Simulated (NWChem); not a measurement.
**B3LYP/6-31G(d) (spherical functions) run of CHFO (formyl fluoride)**

Aim: the vertical singlet–triplet gap of CHFO (formyl fluoride) at B3LYP/6-31G* (spherical functions), from 2 runs. 

The calculation is run with NWChem 7.3.0.

4 further runs of the same task are left out: 4 set aside as unsound or not needed. Runs told in other sessions of the task aren't counted.

**The experiment to reproduce.**

From NIST CCCBDB, for the gas: dipole moment 2.02 D.

The results are compared with them further down.

### 1 The system as given

CHFO has 4 atoms, charge 0, and is taken as a singlet. SMILES: `O=CF`. The shape is that of a PBE0-D4/def2-TZVP optimisation.

Bond lengths: O1–C2 1.174 Å, C2–F3 1.336 Å, C2–H4 1.097 Å. Angles: O1–C2–F3 122.9°, O1–C2–H4 127.8°, F3–C2–H4 109.3°.

### 2 Energy and gradient at B3LYP/6-31G(d) (spherical functions)

chfo.nw reads:

```
start chfo
memory stack 880 mb heap 220 mb global 1100 mb

geometry noautosym nocenter noautoz
   O       -0.889340       0.201180       0.827740
   C       -0.046400       0.067520       0.021620
   F        0.585200      -1.091810      -0.181820
   H        0.350540       0.823120      -0.667550
end

basis spherical bse
   * library 6-31G*
end

dft
   xc b3lyp
   grid xfine
   convergence energy 1e-08
   iterations 100
   mulliken
end

task dft gradient
```

On the command line:

```sh
$ nwchem chfo.nw > chfo.out
```

The log of the run:

```text
[...]
          Wavefunction type:  closed shell.
          No. of atoms     :     4
          No. of electrons :    24
[...]
          Charge           :     0
          Spin multiplicity:     1
[...]
          AO basis - number of functions:    44
[...]
              XC Information
              --------------
                         B3LYP Method XC Potential
                     Hartree-Fock (Exact) Exchange  0.200
                        Slater Exchange Functional  0.800 local
                    Becke 1988 Exchange Functional  0.720 non-local
              Lee-Yang-Parr Correlation Functional  0.810
                  VWN I RPA Correlation Functional  0.190 local
[...]
 d= 0,ls=0.0,diis     1   -213.6273225465 -2.81D+02  3.29D-02  1.13D+00     0.9
[...]
 d= 0,ls=0.0,diis    10   -213.7591549067 -8.42D-10  4.96D-07  1.45D-09     7.4
         Total DFT energy =     -213.759154906684
      One electron energy =     -428.487205447854
           Coulomb energy =      171.910333052366
    Exchange-Corr. energy =      -24.847791193596
 Nuclear repulsion energy =       67.665508682400
[...]
      Total Density - Mulliken Population Analysis
     ---------------------------------------------
    Atom       Charge   Shell Charges
 -----------   ------   -------------------------------------------------------
    1 O    8     8.31   2.00  0.93  2.88  0.90  1.57  0.03
    2 C    6     5.58   2.00  0.71  1.91  0.35  0.50  0.13
    3 F    9     9.25   2.00  0.94  3.31  1.01  1.98  0.02
    4 H    1     0.86   0.53  0.33
[...]
  wavefunction    = closed shell
                         DFT ENERGY GRADIENTS
    atom               coordinates                        gradient
                 x          y          z           x          y          z
   1 O      -1.680609   0.380175   1.564202    0.018749  -0.004840  -0.017224
   2 C      -0.087683   0.127594   0.040856   -0.013157  -0.002002   0.014129
   3 F       1.105868  -2.063222  -0.343590   -0.005410   0.007861   0.002525
   4 H       0.662425   1.555471  -1.261487   -0.000182  -0.001020   0.000571
[...]
```

Wall time 10 s (1 thread of Intel Xeon Platinum 8223CL at 3.00GHz (Skylake/Cascade Lake), shared host); peak memory 0.12 GiB.

### 3 The triplet: a single-point energy at UB3LYP/6-31G(d) (spherical functions)

chfo.nw reads:

```
START chfo
TITLE "CHFO B3LYP"
memory stack 880 mb heap 220 mb global 1100 mb

GEOMETRY units bohr noautosym nocenter noautoz
  O   -1.68060903   0.38017510   1.56420190
  C   -0.08768329   0.12759431   0.04085588
  F    1.10586773  -2.06322188  -0.34359000
  H    0.66242460   1.55547137  -1.26148667
END

BASIS spherical bse
  O library 6-31G*
  C library 6-31G*
  F library 6-31G*
  H library 6-31G*
END

DFT
  xc b3lyp
  mult 3
  grid xfine
  convergence energy 1e-08
  maxiter 100
  mulliken
  noprint "final vectors analysis"
END

TASK dft energy
```

On the command line:

```sh
$ nwchem chfo.nw > chfo.out
```

The log of the run:

```text
[...]
          Wavefunction type:  spin polarized.
          No. of atoms     :     4
          No. of electrons :    24
[...]
          Charge           :     0
          Spin multiplicity:     3
[...]
          AO basis - number of functions:    44
[...]
              XC Information
              --------------
                         B3LYP Method XC Potential
                     Hartree-Fock (Exact) Exchange  0.200
                        Slater Exchange Functional  0.800 local
                    Becke 1988 Exchange Functional  0.720 non-local
              Lee-Yang-Parr Correlation Functional  0.810
                  VWN I RPA Correlation Functional  0.190 local
[...]
 d= 0,ls=0.0,diis     1   -213.4791725573 -2.81D+02  1.07D-02  1.47D-01     1.3
[...]
 d= 0,ls=0.0,diis    12   -213.5569012938 -8.77D-09  5.81D-07  2.14D-09    13.6
[...]
         Total DFT energy =     -213.556901293837
      One electron energy =     -428.250568218885
           Coulomb energy =      171.915636327855
    Exchange-Corr. energy =      -24.887473246981
 Nuclear repulsion energy =       67.665503844174
[...]
      Total Density - Mulliken Population Analysis
     ---------------------------------------------
    Atom       Charge   Shell Charges
 -----------   ------   -------------------------------------------------------
    1 O    8     8.11   2.00  0.95  2.83  0.91  1.39  0.03
    2 C    6     5.83   2.00  0.65  2.10  0.32  0.65  0.10
    3 F    9     9.25   2.00  0.94  3.31  1.02  1.98  0.02
    4 H    1     0.81   0.50  0.31
[...]
      <S2> =      2.0046 (Exact =     2.0000)
[...]
```

It took 14 s on 1 thread of Intel Xeon Platinum 8223CL at 3.00GHz (Skylake/Cascade Lake), shared host; peak memory 0.12 GiB.

### 4 Results

At B3LYP/6-31G* (spherical functions):

```
                                        quantity          value
                           singlet: total energy  -213.75915 Eh
                          singlet: dipole moment         1.97 D
                            singlet: HOMO energy       -8.82 eV
                            singlet: LUMO energy       -0.64 eV
                          singlet: HOMO–LUMO gap        8.18 eV
               singlet: largest force on an atom     1.333 eV/Å
                           triplet: total energy  -213.55690 Eh
                          triplet: dipole moment         1.20 D
                                   triplet: ⟨S²⟩          2.005
vertical energy of the triplet above the singlet       5.504 eV
```

At this shape the triplet lies 5.50 eV (531 kJ/mol) above the singlet. The largest force (singlet) is 1.33 eV/Å: the shape isn't a stationary point for this species at this level. Mulliken charges (singlet) run from -0.31 on O1 to +0.42 on C2; they depend strongly on the basis. At B3LYP/6-31G*: The measured dipole moment is 2.02 D (NIST CCCBDB); the computed value is 0.05 D (2.6 %) too low.
